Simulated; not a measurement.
# Ladder of methods for the static dielectric constant of hexagonal BN

Reference value: 6.39 (measured, temperature not stated, not corrected to a static lattice, polycrystalline average of the tensor's eigenvalues; as tabulated in Petousis et al. (2017), doi:10.1038/sdata.2016.134).

### Question
What do LDA, PBE, PBEsol, PBE-D3(BJ), PBE-D4, r²SCAN, r²SCAN-D4 give, and how far is each from the reference?

### Answer

```json
[
 {"level (code)": "LDA", "value": "5.57", "cell (Å³/atom)": "8.71", "difference (%)": "-12.8"},
 {"level (code)": "PBE", "value": "4.28", "cell (Å³/atom)": "11.66", "difference (%)": "-33"},
 {"level (code)": "PBEsol", "value": "5.12", "cell (Å³/atom)": "9.57", "difference (%)": "-19.9"},
 {"level (code)": "PBE-D3(BJ)", "value": "5.43", "cell (Å³/atom)": "9.00", "difference (%)": "-15.0"},
 {"level (code)": "PBE-D4", "value": "5.49", "cell (Å³/atom)": "8.92", "difference (%)": "-14.1"},
 {"level (code)": "r²SCAN", "value": "4.96", "cell (Å³/atom)": "9.32", "difference (%)": "-22"},
 {"level (code)": "r²SCAN-D4", "value": "5.17", "cell (Å³/atom)": "8.93", "difference (%)": "-19.1"}
]
```

Once the reference is moved by up to 5.0 % (a margin picked here for doubts on the reference and the settings, and for temperature and zero-point motion) and values within 1.7 % count as equal, the nearest can be LDA (-12.8 %) or PBE-D4 (-14.1 %). Among them PBE (-33 %) misses by most. All 7 levels lie below the reference.

The reference isn't brought to a static lattice, while the calculations are for one, so the differences are not the levels' errors alone. The reference is also probably too high, by more than the margin above: it matches early infrared data on pyrolytic BN with imperfectly aligned layers, which put the out-of-plane constant well above that of single crystals. Much of the common shortfall may thus come from the reference. For crystals that are not cubic the mean over three axes is given.  LDA: LDA has no dispersion term either, though it tends to give short spacings of layers, chains or molecules. PBE, PBEsol, r²SCAN: the cell comes from a level without a dispersion term, which matters for the spacing of layers, chains or molecules. PBE-D3(BJ), PBE-D4, r²SCAN-D4: the dispersion coefficients are held fixed in the derivatives. Each level is taken at its own relaxed cell. Cutoffs differ between the levels. The program's density-functional and Hartree–Fock values are scalar-relativistic unless marked +SOC, with PAW data made under PBE.

Differences are worked out from the printed values.

The program is an electronic-structure code.
